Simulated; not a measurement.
**Ladder of methods for the band gap of chalcopyrite AgAlS2**

Reference value: 3.6 eV (measured, temperature not stated, no zero-point or thermal correction, direct or pseudo-direct at Γ; as tabulated in Ghosh et al. (2024), arXiv:2401.16805).

Question: What do HSE06, PBE0, r²SCAN0 give, and how far is each from the reference?

Answer: 
| level (code) | value (eV) | difference (eV) |
|---|---|---|
| HSE06 | 3.11 | -0.49 |
| PBE0 | 3.80 | +0.20 |
| r²SCAN0 | 4.14 | +0.54 |

Nearest, and too close to rank with a margin of 0.25 eV (twice that across the reference) picked here for doubts on the reference and the settings, and for temperature and zero-point motion: PBE0 (+0.20 eV), HSE06 (-0.49 eV). Within 1 eV: HSE06, PBE0, r²SCAN0.

Computed values are for a static lattice; measured ones hold zero-point and thermal shifts unless a correction is named. Spin–orbit coupling is included only where a level's name says +SOC; with heavier elements it mostly lowers gaps and can invert bands.  Values are at the PBEsol cell. Cutoffs differ between the levels. The program's density-functional and Hartree–Fock values are scalar-relativistic unless marked +SOC, with PAW data made under PBE.

Differences are worked out from the printed values.

The program is a code for electronic structure.
